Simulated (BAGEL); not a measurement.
# CH2N2 (cyanamide) at B3LYP/6-31G(d) (density fitting with cc-pvqz-jkfit, spherical functions)

What is the energy change on altering one bond length of CH2N2 (cyanamide) at B3LYP/6-31G* (density fitting with cc-pvqz-jkfit, spherical functions)? 

Program for the calculation: BAGEL 1.2.2.

**Experimental background.**

From NIST CCCBDB, for the gas: dipole moment 4.32 D.

The runs below are set against these values where they give the same quantity.

## 1. The structure to begin with

The species is CH2N2 (5 atoms), meant as a singlet with charge 0. SMILES: `N#CN`. Geometry: relaxed at PBE0-D4/def2-TZVP.

Bond lengths: N1–C2 1.154 Å, C2–N3 1.335 Å, N3–H4 1.009 Å, N3–H5 1.009 Å. Angles: N1–C2–N3 177.4°, C2–N3–H4 115.2°, C2–N3–H5 115.2°, H4–N3–H5 113.6°.

## 2. A single-point energy at B3LYP/6-31G(d) (density fitting with cc-pvqz-jkfit, spherical functions)

calc.json reads:

```json
{ "bagel" : [

{
  "title" : "molecule",
  "basis" : "6-31gs.json",
  "df_basis" : "cc-pvqz-jkfit",
  "angstrom" : true,
  "geometry" : [
    { "atom" : "N", "xyz" : [       0.447810,      -1.270520,       1.345510 ] },
    { "atom" : "C", "xyz" : [       0.216740,      -0.523780,       0.496350 ] },
    { "atom" : "N", "xyz" : [      -0.007960,       0.313840,      -0.518670 ] },
    { "atom" : "H", "xyz" : [      -0.900000,       0.205110,      -0.976640 ] },
    { "atom" : "H", "xyz" : [       0.243420,       1.275350,      -0.346570 ] }
  ]
},

{
  "title" : "ks",
  "xc_func" : "b3lyp"
},

{
  "title" : "print",
  "file" : "orbitals.molden",
  "orbitals" : true
}

]}
```

The basis set 6-31G* is read from a file made from the Basis Set Exchange's data (not shown).

Launch:

```sh
$ BAGEL_NUM_THREADS=1 BAGEL calc.json > calc.out
```

What it wrote:

```text
* using 1 threads per process

  ===============================================================
  ===============================================================

  *** Geometry ***

  { "atom" : "N", "xyz" : [      0.846238,     -2.400935,      2.542645 ] },
  { "atom" : "C", "xyz" : [      0.409579,     -0.989801,      0.937966 ] },
  { "atom" : "N", "xyz" : [     -0.015042,      0.593072,     -0.980144 ] },
  { "atom" : "H", "xyz" : [     -1.700754,      0.387602,     -1.845582 ] },
  { "atom" : "H", "xyz" : [      0.459997,      2.410062,     -0.654922 ] },

  Number of auxiliary basis functions:      420

  Since a DF basis is specified, we compute 2- and 3-index integrals:
    o Being stored without compression. Storage requirement is 0.007 GB

  Number of basis functions:       46
  Number of electrons      :       22

    * METHOD: MOLECULE                             0.10

  *** Kohn-Sham DFT ***

    * Removing 7537 points whose weight is below 1.00e-10
    * Grid points: 66993

  === Nuclear Repulsion ===
    59.5965203002

       - DIIS with orbital gradients will be used.

  === KS iteration (b3lyp / 6-31gs.json) ===
      0       -133.25468902          0.20121878           0.09
      1       -137.62077532          0.20498018           0.08
      2       -133.44767643          0.23511172           0.07
      3       -145.48116953          0.14218568           0.07
      4       -148.64090717          0.03017959           0.07
      5       -148.73794764          0.01718564           0.07
      6       -148.76521637          0.00890015           0.07
      7       -148.77508180          0.00243608           0.07
      8       -148.77564644          0.00121894           0.07
      9       -148.77583875          0.00005016           0.07
     10       -148.77583917          0.00000811           0.07
     11       -148.77583918          0.00000093           0.07
     12       -148.77583918          0.00000018           0.07
     13       -148.77583918          0.00000007           0.07
     14       -148.77583918          0.00000001           0.07
    * SCF iteration converged.

    * Permanent dipole moment:
           (    0.664396,    -1.305493,     1.011845) a.u.

    * METHOD: KS                                   1.25

    * METHOD: PRINT                                0.00

  ===============================================================
```

Wall time 1.6 s (1 thread of Arm Neoverse V2, shared host); peak memory 0.17 GiB.

## 3. The distorted shape at the same level

job.json reads:

```json
{ "bagel": [

{
  "title": "molecule",
  "basis": "6-31gs.json",
  "df_basis": "cc-pvqz-jkfit",
  "angstrom": true,
  "geometry": [
    { "atom": "N", "xyz": [       0.515226,      -1.521827,       1.650041 ] },
    { "atom": "C", "xyz": [       0.284156,      -0.775087,       0.800881 ] },
    { "atom": "N", "xyz": [      -0.007960,       0.313840,      -0.518670 ] },
    { "atom": "H", "xyz": [      -0.900000,       0.205110,      -0.976640 ] },
    { "atom": "H", "xyz": [       0.243420,       1.275350,      -0.346570 ] }
  ]
},

{
  "title": "ks",
  "xc_func": "b3lyp"
},

{
  "title": "print",
  "file": "orbitals.molden",
  "orbitals": true
}

]}
```

The basis set 6-31G* is read from a file made from the Basis Set Exchange's data (not shown).

Launch:

```sh
$ BAGEL_NUM_THREADS=1 BAGEL job.json > job.out
```

What it wrote:

```text
* using 1 threads per process

  ===============================================================
  ===============================================================

  *** Geometry ***

  { "atom" : "N", "xyz" : [      0.973636,     -2.875836,      3.118126 ] },
  { "atom" : "C", "xyz" : [      0.536977,     -1.464702,      1.513446 ] },
  { "atom" : "N", "xyz" : [     -0.015042,      0.593072,     -0.980144 ] },
  { "atom" : "H", "xyz" : [     -1.700754,      0.387602,     -1.845582 ] },
  { "atom" : "H", "xyz" : [      0.459997,      2.410062,     -0.654922 ] },

  Number of auxiliary basis functions:      420

  Since a DF basis is specified, we compute 2- and 3-index integrals:
    o Being stored without compression. Storage requirement is 0.007 GB

  Number of basis functions:       46
  Number of electrons      :       22

    * METHOD: MOLECULE                             0.10

  *** Kohn-Sham DFT ***

    * Removing 6992 points whose weight is below 1.00e-10
    * Grid points: 67538

  === Nuclear Repulsion ===
    53.5473705191

       - DIIS with orbital gradients will be used.

  === KS iteration (b3lyp / 6-31gs.json) ===
      0       -136.28335690          0.16745695           0.09
      1       -135.55697361          0.17749185           0.08
      2       -120.66643352          0.22510576           0.07
      3       -143.24720633          0.16044987           0.07
      4       -147.81799366          0.07705211           0.07
      5       -148.34874060          0.05214623           0.07
      6       -148.70607145          0.00349887           0.07
      7       -148.70690321          0.00225818           0.08
      8       -148.70768236          0.00048437           0.08
      9       -148.70770582          0.00021693           0.07
     10       -148.70771255          0.00001281           0.07
     11       -148.70771259          0.00000178           0.07
     12       -148.70771259          0.00000217           0.07
     13       -148.70771259          0.00000106           0.07
     14       -148.70771259          0.00000011           0.07
     15       -148.70771259          0.00000006           0.07
     16       -148.70771259          0.00000003           0.07
     17       -148.70771259          0.00000000           0.07
    * SCF iteration converged.

    * Permanent dipole moment:
           (    0.635778,    -1.178515,     0.848089) a.u.

    * METHOD: KS                                   1.51

    * METHOD: PRINT                                0.00

  ===============================================================
```

Wall time 1.8 s (1 thread of Arm Neoverse V2, shared host); peak memory 0.17 GiB.

## 4. Results

Level: B3LYP/6-31G* (density fitting with cc-pvqz-jkfit, spherical functions).

```
                                                         quantity          value
                                        first shape: total energy  -148.77584 Eh
                                       first shape: dipole moment         4.53 D
                                         first shape: HOMO energy       -7.38 eV
                                         first shape: LUMO energy        1.06 eV
                                       first shape: HOMO–LUMO gap        8.44 eV
                                    distorted shape: total energy  -148.70771 Eh
                                   distorted shape: dipole moment         4.03 D
                                     distorted shape: HOMO energy       -7.86 eV
                                     distorted shape: LUMO energy       -1.35 eV
                                   distorted shape: HOMO–LUMO gap        6.51 eV
energy change with the C2–N3 bond stretched from 1.335 to 1.736 Å       1.854 eV
```

With the C2–N3 bond stretched from 1.335 to 1.736 Å the energy rises by 1.85 eV (43 kcal/mol). The first shape isn't relaxed at this level, so the change isn't measured from a minimum. Experiment gives 4.32 D for the dipole moment (NIST CCCBDB), so the computed value is 0.21 D (5 %) too high.
